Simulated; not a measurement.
Results of revPBE (PAW) for chalcopyrite ZnSiP₂.

Run with plane-wave cutoff 520 eV, 10×10×10 k mesh, Fermi–Dirac smearing 0.01 eV, scalar-relativistic PAW data made under PBE.

Cell (relaxed at this level):

ZnP2Si has the tetragonal space group I-42d (No. 122), the chalcopyrite structure, Pearson symbol tI16. Lattice parameters: a = 5.454 Å, b = 5.454 Å, c = 10.593 Å, α = 90.00°, β = 90.00°, γ = 90.00°. Zn on 4a is coordinated by 4 P at 2.400 Å (tetrahedral). Si on 4b has 4 P at 2.282 Å (tetrahedral). P on 8d is coordinated by 2 Si at 2.282 Å and 2 Zn at 2.400 Å (tetrahedral). (Neighbours: up to the widest gap in distance over summed covalent radii, below 1.35, at either atom; cation-cation and far metal-metal contacts left out.)
(The calculation used a cell of 8 atoms; values per cell refer to that cell.)

Question: Give the computed bulk modulus B0, band gap and pressure derivative B′ of the bulk modulus.

Answer: 
bulk modulus B0: 79.7 GPa
band gap: 1.45 eV (direct)
pressure derivative B′ of the bulk modulus: 4.5

Measured, for comparison: band gap 2.1 eV (temperature not stated, not corrected to a static lattice, single crystal, optical, our sources range from 2.07 to 2.30; as tabulated in Martinez et al. (2015), arXiv:1506.05371). Computed (rounded) less measured: band gap -0.65 eV (-0.62 eV to -0.85 eV over the range).

Note: the bulk modulus comes from volumes at which shape and atoms were relaxed.

Static lattice: no zero-point or thermal effects.

It cost roughly 20 core-minutes of CPU time.

The program is a first-principles code.
